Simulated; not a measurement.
**Property card for Ti₃Ag**

Method: DFT PBEsol, scalar-relativistic, plane waves, PAW.

Settings: cutoff 420 eV, Γ-centred mesh 10×10×10 on the computed 4-atom cell, Gaussian smearing of 0.10 eV; no spin polarisation.

The structure is relaxed at this level of theory with its symmetry kept. Whether it is the stable form of this composition wasn't checked.

It takes space group Pm-3m (No. 221, cubic). The conventional cell has a = 4.037 Å, b = 4.037 Å, c = 4.037 Å, α = 90.00°, β = 90.00°, γ = 90.00°. Around Ti (site symmetry 4/mmm) lie 8 Ti at 2.85 Å and 4 Ag at 2.85 Å. Around Ag (site symmetry m-3m) lie 12 Ti at 2.85 Å.

| Property | Result |
| --- | --- |
| Volume per atom | 16.44 Å³ |
| Formation energy from the elements' standard states (uncorrected) | +0.065 eV/atom |
| Kohn–Sham band gap | none (metal) |
| Density of states at the Fermi level | 10.64 states/eV per cell |
| Löwdin character within 0.5 eV of the Fermi level | Ti 3d 85 %, unprojected 8 % |
| Bulk modulus | 125 GPa |
| Its pressure derivative | 4.1 |
| Bader charges (e) | Ti (3 in the cell) 0.60, Ag (1 in the cell) -1.79 |

Run times: 11 of the runs behind this needed 1.3 s to 2 min of wall time each (median 20 s), on 1 to 4 threads of AMD EPYC 7R43 (Zen 3) or Arm Neoverse V1 (where recorded). Some hosts were shared, so the times are rough. The program was a development build.
